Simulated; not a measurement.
According to the unnamed program at the r²SCAN level (PAW), CoSi$_{2}$ in the fluorite or antifluorite type structure (Fm-3m) relaxes to a = 5.315 Å. Co has 8 nearest neighbours from 2.30 Å (cubic). Its formation energy from the elements is -0.40 eV/atom, with no fitted shifts.

Electronic character: metallic (no gap).

The bulk modulus is 197 GPa. The relaxed-ion elastic constants in GPa are C11 = 268, C12 = 162, C44 = 103. The elastic constants imply a Debye temperature near 566 K. The highest mode at Γ lies at 348 cm⁻¹. Bader charges are Co -1.14, Si +0.57 e.

Measured, for comparison: a (Å) 5.365 [room temperature; as given in Ganesh Hegde, R. Chris Bowen, Applied Physics Letters (2014), arXiv:1405.1317] against 5.315; ΔH_f (eV/atom) -0.36 [room temperature; 298 K; as given in Amanda Wang, Ryan Kingsbury, Matthew McDermott et al., Scientific Reports (2021), doi:10.1038/s41598-021-94550-5] against -0.40. The calculation is for a static lattice.

The r²SCAN relaxation kept the symmetry of its start; of distortions, only those at the zone centre were tested. The run is not spin-polarised. As this level gives no gap, shear constants depend on the k-mesh and smearing (Fermi–Dirac, 0.1 eV here). As this level gives no gap, phonon frequencies hold no LO–TO term and depend on the k-mesh and smearing (Fermi–Dirac, 0.1 eV here). The references are the lowest solids computed at this level, not always the standard phases.

Potentials: the earlier of the program's two PAW sets. The files were generated under PBE; for other functionals the program regenerates the frozen cores, and for LDA and PBEsol the local potential too.
